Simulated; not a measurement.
A calculation on 1T (CdI2-type) PtS2 returned lattice constant a 3.575 Å, lattice parameter c 6.478 Å, equilibrium volume per atom 23.89 Å³/atom.

For reference: lattice constant a 3.542 Å (measured, temperature not stated, not corrected to a static lattice; as tabulated in Björkman (2014), arXiv:1406.2436); lattice parameter c 5.036 Å (measured, temperature not stated, zero-point anharmonic expansion removed (computed with revB86b-DF2); no thermal correction; as tabulated in Björkman (2014), arXiv:1406.2436).

Question: Which level of theory produced these numbers?
(A) PBE+SOC
(B) PBEsol+SOC
(C) PBE-D4
(D) r²SCAN

Answer: A, PBE+SOC

The others give: r²SCAN 3.548 Å, 5.618 Å, 20.41 Å³/atom; PBE-D4 3.584 Å, 4.682 Å, 17.36 Å³/atom; PBEsol+SOC 3.567 Å, 4.817 Å, 17.69 Å³/atom.

Unless a cell is named, each level is at its own relaxed cell (PBE+SOC 23.89, PBE-D4 17.36, PBEsol+SOC 17.69, r²SCAN 20.41 Å³/atom).

Caveats: the cell comes from a level without a dispersion term, which matters for the spacing of layers, chains or molecules (r²SCAN, PBEsol+SOC, PBE+SOC). The program's density-functional and Hartree–Fock values are scalar-relativistic unless marked +SOC, with PAW data made under PBE.
